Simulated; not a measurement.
**CH₆Si (singlet): inputs that go wrong at distance C1–H5 along a hydrogen transfer = 1.469 Å**

2 inputs are run for CH₆Si (singlet) as typed; the log has to tell whether the result can be used and what must change.

Program: an electronic-structure code, Gaussian basis. Level of theory: the settings change from run to run. These are calculated values, not measurements.

### 1 The system

The geometry derives from fragments relaxed apart (PBE0/def2-TZVP) and kept rigid, so it is no stationary point. A hydrogen atom is moved between rigid fragments.

8 atoms, charge 0, spin multiplicity 1.

Atoms are counted from 1 here; the program's logs count them from 0.

Bond lengths: C1–H2 1.090 Å, C1–H3 1.090 Å, C1–H4 1.090 Å, H5–Si6 1.440 Å, Si6–H7 1.526 Å, Si6–H8 1.526 Å. Angles: H2–C1–H3 109.5°, H2–C1–H4 109.5°, H3–C1–H4 109.5°, H5–Si6–H7 113.7°, H5–Si6–H8 113.7°, H7–Si6–H8 91.2°.

### 2 Input 1

in.yaml reads:

```yaml
crystal:
  periodic: [false, false, false]
  atoms:
    - {symbol: C, position_ang: [-1.932682, 0.038195, -0.000001]}
    - {symbol: H, position_ang: [-2.295888, 1.065495, 0.000000]}
    - {symbol: H, position_ang: [-2.295888, -0.475456, 0.889668]}
    - {symbol: H, position_ang: [-2.295888, -0.475456, -0.889669]}
    - {symbol: H, position_ang: [-0.463682, 0.038195, 0.000000]}
    - {symbol: Si, position_ang: [0.976318, 0.038195, 0.000000]}
    - {symbol: H, position_ang: [1.588498, -0.836090, 1.090013]}
    - {symbol: H, position_ang: [1.588498, -0.836089, -1.090012]}
basis:
  gaussian: {orbitals: "6-31++G**"}
magnetization: {spin_polarized: false}
correlation: {method: ccsd_t, frozen_orbitals: {C: 9}}
output: {forces: true}
```

Started as:

```bash
> dft run in.yaml --threads 1 --pin off --events-out ev --progress --plain --max-ram 2393MiB
```

The program printed:

```text
Functional definition: HF
  name "HF"
  cite "Fock, Z. Phys. 61, 126 (1930) doi:10.1007/BF01340294"
  parent pbe
  exchange = exact_x
  correlation = 0
Error: "frozen_orbitals" has no count for H
```

Run time: 0.06 s. Hardware: 1 thread of Intel Xeon Platinum 8259CL at 2.50GHz, shared host.

What is wrong: The run was refused. The frozen-orbital counts are incomplete or too large. To mend it, leave frozen_orbitals out, or give each element a count that its core has.

### 3 Input 2

in.yaml reads:

```yaml
crystal:
  periodic: [false, false, false]
  atoms:
    - {symbol: C, position_ang: [-1.932682, 0.038195, -0.000001]}
    - {symbol: H, position_ang: [-2.295888, 1.065495, 0.000000]}
    - {symbol: H, position_ang: [-2.295888, -0.475456, 0.889668]}
    - {symbol: H, position_ang: [-2.295888, -0.475456, -0.889669]}
    - {symbol: H, position_ang: [-0.463682, 0.038195, 0.000000]}
    - {symbol: Si, position_ang: [0.976318, 0.038195, 0.000000]}
    - {symbol: H, position_ang: [1.588498, -0.836090, 1.090013]}
    - {symbol: H, position_ang: [1.588498, -0.836089, -1.090012]}
basis:
  gaussian: {orbitals: cc-pVDZ}
correlation: {active_space: {window: {electrons: 2, orbitals: 2}, places: [1, 2]}}
```

Same command.

The program printed:

```text
Error: invalid value for `correlation.active_space`: name one of window, places and ras
```

Wall time 0.03 s (1 thread of Intel Xeon Platinum 8259CL at 2.50GHz, shared host).

Diagnosis: The run was refused. The active space is defined twice. Cure: keep one definition.

### 4 Summary

```tsv
input	level	ended	cause	time
1	CCSD(T) on RHF/6-31++G**	refused	the frozen-orbital counts are incomplete or too large	0.06 s
2	CASSCF(2,2)/cc-pVDZ	refused	the active space is defined twice	0.03 s
```

2 refused.
